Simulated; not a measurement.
With r²SCAN (plane waves, PAW), YN in the rock salt structure (Fm-3m) relaxes to a = 4.896 Å. N has 6 nearest neighbours from 2.45 Å (octahedral); Y has 6 nearest neighbours from 2.45 Å (octahedral). Its formation energy from the elements is -190 kJ/mol-atom, with no fitted shifts.

It is gapped at this level: 0.58 eV (indirect). The valence maximum lies at Γ and the conduction minimum at X (3 equivalent valleys). HSE06 on the same cell gives 1.10 eV. Gap from r²SCAN with spin–orbit coupling: 0.56 eV. The electron mass is 0.15, 0.15, 1.3 mₑ (principal values).

The bulk modulus is 169 GPa. Bader charges are N -1.97, Y +1.97 e.

Measured, for comparison: a (Å) 4.877 [temperature not stated; as given in G. Soto, M.G. Moreno-Armenta, A. Reyes-Serrato, Computational Materials Science (2007), arXiv:cond-mat/0703568] against 4.896; ΔH_f (eV/atom) -1.55 [room temperature; 298 K; as given in Rico Friedrich, Stefano Curtarolo, The Journal of Chemical Physics (2024), arXiv:2310.18187] against -1.97. The calculation is for a static lattice.

Symmetry was held in the r²SCAN relaxation. No spin polarisation was allowed. The references are the lowest solids computed at this level, not always the standard phases (solids in place of the gases). Spin–orbit coupling is left out wherever it is not named.

Potentials: the later of the program's two PAW sets.
